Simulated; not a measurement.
Question: BN (wurtzite, space group No. 186) is relaxed with the unnamed program at the LDA level (PAW). What lattice parameters of the conventional cell result?

Answer: a = 2.523 Å, c = 4.174 Å.

Question: Is it a metal or does it have a gap at this level?

Answer: A gap of 4.92 eV, indirect.

Measured, for comparison: a (Å) 2.550 [temperature not stated; as given in K. Doll, J. C. Schön, M. Jansen, Physical Review B (2008), arXiv:0810.5476] against 2.523; c (Å) 4.200 [temperature not stated; as given in K. Doll, J. C. Schön, M. Jansen, Physical Review B (2008), arXiv:0810.5476] against 4.174. The calculation is for a static lattice.

Space group P6_3mc (wurtzite). The cell was relaxed with LDA under the symmetry of its start.

Potentials: the earlier of the program's two PAW sets. The files were generated under PBE; for other functionals the program regenerates the frozen cores, and for LDA and PBEsol the local potential too.
